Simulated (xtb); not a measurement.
xtb input (GFN2-xTB):

```bash
xtb mol.xyz --gfn 2 --sp --chrg -1 --uhf 1
```
mol.xyz:
```
3

S     -1.55175709     0.11465571     0.05605209
C     -0.00600553    -0.19561927    -0.38176004
S      1.55400916    -0.04129848     0.08710793
```

Output:

```
-----------------------------------------------------------
     |                   =====================                   |
     |                           x T B                           |
     |                   =====================                   |
     |                         S. Grimme                         |
     |          Mulliken Center for Theoretical Chemistry        |
     |                    University of Bonn                     |
      -----------------------------------------------------------

   xtb is free software: you can redistribute it and/or modify it under
   the terms of the GNU Lesser General Public License as published by
   the Free Software Foundation, either version 3 of the License, or
   (at your option) any later version.

   xtb is distributed in the hope that it will be useful,
   but WITHOUT ANY WARRANTY; without even the implied warranty of
   MERCHANTABILITY or FITNESS FOR A PARTICULAR PURPOSE.  See the
   GNU Lesser General Public License for more details.

   Cite this work as:
   * C. Bannwarth, E. Caldeweyher, S. Ehlert, A. Hansen, P. Pracht,
     J. Seibert, S. Spicher, S. Grimme, WIREs Comput. Mol. Sci., 2020, 11,
     e01493. DOI: 10.1002/wcms.1493

   for GFN2-xTB:
   * C. Bannwarth, S. Ehlert and S. Grimme., J. Chem. Theory Comput., 2019,
     15, 1652-1671. DOI: 10.1021/acs.jctc.8b01176
   for GFN1-xTB:
   * S. Grimme, C. Bannwarth, P. Shushkov, J. Chem. Theory Comput., 2017,
     13, 1989-2009. DOI: 10.1021/acs.jctc.7b00118
   for GFN0-xTB:
   * P. Pracht, E. Caldeweyher, S. Ehlert, S. Grimme, ChemRxiv, 2019, preprint.
     DOI: 10.26434/chemrxiv.8326202.v1
   for GFN-FF:
   * S. Spicher and S. Grimme, Angew. Chem. Int. Ed., 2020, 59, 15665-15673.
     DOI: 10.1002/anie.202004239

   for ALPB and GBSA implicit solvation:
   * S. Ehlert, M. Stahn, S. Spicher, S. Grimme, J. Chem. Theory Comput.,
     2021, 17, 4250-4261. DOI: 10.1021/acs.jctc.1c00471

   for ddCOSMO and CPCM-X implicit solvation:
   * M. Stahn, S. Ehlert, S. Grimme, J. Phys. Chem. A,
     2023, XX, XXXX-XXXX. DOI: 10.1021/acs.jpca.3c04382

   for DFT-D4:
   * E. Caldeweyher, C. Bannwarth and S. Grimme, J. Chem. Phys., 2017,
     147, 034112. DOI: 10.1063/1.4993215
   * E. Caldeweyher, S. Ehlert, A. Hansen, H. Neugebauer, S. Spicher,
     C. Bannwarth and S. Grimme, J. Chem. Phys., 2019, 150, 154122.
     DOI: 10.1063/1.5090222
   * E. Caldeweyher, J.-M. Mewes, S. Ehlert and S. Grimme, Phys. Chem. Chem. Phys.
     2020, 22, 8499-8512. DOI: 10.1039/D0CP00502A

   for sTDA-xTB:
   * S. Grimme and C. Bannwarth, J. Chem. Phys., 2016, 145, 054103.
     DOI: 10.1063/1.4959605

   in the mass-spec context:
   * V. Asgeirsson, C. Bauer and S. Grimme, Chem. Sci., 2017, 8, 4879.
[...]
        13                          0.1763976               4.8000
        14                          0.1764368               4.8011
       ...                                ...                  ...
        22                          0.8982548              24.4428
      -------------------------------------------------------------
                  HL-Gap            0.0227563 Eh            0.6192 eV
             Fermi-level           -0.1202894 Eh           -3.2732 eV

 SCC (total)                   0 d,  0 h,  0 min,  0.004 sec
 SCC setup                      ...        0 min,  0.000 sec (  2.380%)
 Dispersion                     ...        0 min,  0.000 sec (  0.533%)
 classical contributions        ...        0 min,  0.000 sec (  0.364%)
 integral evaluation            ...        0 min,  0.001 sec ( 16.975%)
 iterations                     ...        0 min,  0.002 sec ( 52.854%)
 molecular gradient             ...        0 min,  0.001 sec ( 23.080%)
 printout                       ...        0 min,  0.000 sec (  3.432%)

         :::::::::::::::::::::::::::::::::::::::::::::::::::::
         ::                     SUMMARY                     ::
         :::::::::::::::::::::::::::::::::::::::::::::::::::::
         :: total energy              -8.808582995435 Eh    ::
         :: gradient norm              0.018239702861 Eh/a0 ::
         :: HOMO-LUMO gap              0.619229141712 eV    ::
         ::.................................................::
         :: SCC energy                -8.859448476607 Eh    ::
         :: -> isotropic ES            0.109374496860 Eh    ::
         :: -> anisotropic ES         -0.001082514090 Eh    ::
         :: -> anisotropic XC          0.001066497785 Eh    ::
         :: -> dispersion             -0.002171623091 Eh    ::
         :: repulsion energy           0.050865481172 Eh    ::
         :: add. restraining           0.000000000000 Eh    ::
         :: total charge              -1.000000000000 e     ::
         :::::::::::::::::::::::::::::::::::::::::::::::::::::

           -------------------------------------------------
          |                Property Printout                |
           -------------------------------------------------

    * Orbital Energies and Occupations

         #    Occupation            Energy/Eh            Energy/eV
      -------------------------------------------------------------
         1        2.0000           -0.5149757             -14.0132
         2        2.0000           -0.5105937             -13.8940
         3        2.0000           -0.3520890              -9.5808
         4        2.0000           -0.2777230              -7.5572
         5        2.0000           -0.2518874              -6.8542
         6        2.0000           -0.2468195              -6.7163
         7        2.0000           -0.1944426              -5.2911
         8        2.0000           -0.1867103              -5.0806
         9        1.0000           -0.1057345              -2.8772 (HOMO)
        10        0.0000           -0.0829782              -2.2580 (LUMO)
        11                          0.0208040               0.5661
        12                          0.0894922               2.4352
        13                          0.1763976               4.8000
        14                          0.1764368               4.8011
Note: The following floating-point exceptions are signalling: IEEE_DENORMAL
normal termination of xtb
        15                          0.1773926               4.8271
        16                          0.1780146               4.8440
        17                          0.1804748               4.9110
        18                          0.1898589               5.1663
        19                          0.2811300               7.6499
        20                          0.3026806               8.2364
       ...                                ...                  ...
        22                          0.8982548              24.4428
      -------------------------------------------------------------
                  HL-Gap            0.0227563 Eh            0.6192 eV
             Fermi-level           -0.1202894 Eh           -3.2732 eV

     #   Z          covCN         q      C6AA      α(0)
     1  16 S        1.039    -0.533   163.102    21.600
     2   6 C        1.952     0.066    29.405     8.757
     3  16 S        1.039    -0.533   163.102    21.600

 Mol. C6AA /au·bohr⁶  :        958.317955
 Mol. C8AA /au·bohr⁸  :      43220.864830
 Mol. α(0) /au        :         51.956218

Wiberg/Mayer (AO) data.
largest (>0.10) Wiberg bond orders for each atom

 ---------------------------------------------------------------------------
     #   Z sym  total        # sym  WBO       # sym  WBO       # sym  WBO
 ---------------------------------------------------------------------------
     1  16 S    2.073 --     2 C    1.747     3 S    0.326
     2   6 C    3.495 --     1 S    1.747     3 S    1.747
     3  16 S    2.073 --     2 C    1.747     1 S    0.326
 ---------------------------------------------------------------------------

Topologies differ in total number of bonds
Writing topology from bond orders to xtbtopo.mol

molecular dipole:
                 x           y           z       tot (Debye)
 q only:       -0.003      -0.098      -0.192
   full:       -0.001      -0.041      -0.081       0.230
molecular quadrupole (traceless):
                xx          xy          yy          xz          yz          zz
 q only:       -9.179       0.692       4.565      -0.137       0.018       4.615
  q+dip:      -11.204       0.850       5.663      -0.173      -0.106       5.540
   full:      -11.484       0.893       6.141      -0.198      -0.576       5.343

           -------------------------------------------------
          | TOTAL ENERGY               -8.808582995435 Eh   |
          | GRADIENT NORM               0.018239702861 Eh/α |
          | HOMO-LUMO GAP               0.619229141712 eV   |
           -------------------------------------------------

------------------------------------------------------------------------
------------------------------------------------------------------------
 total:
 SCF:
```
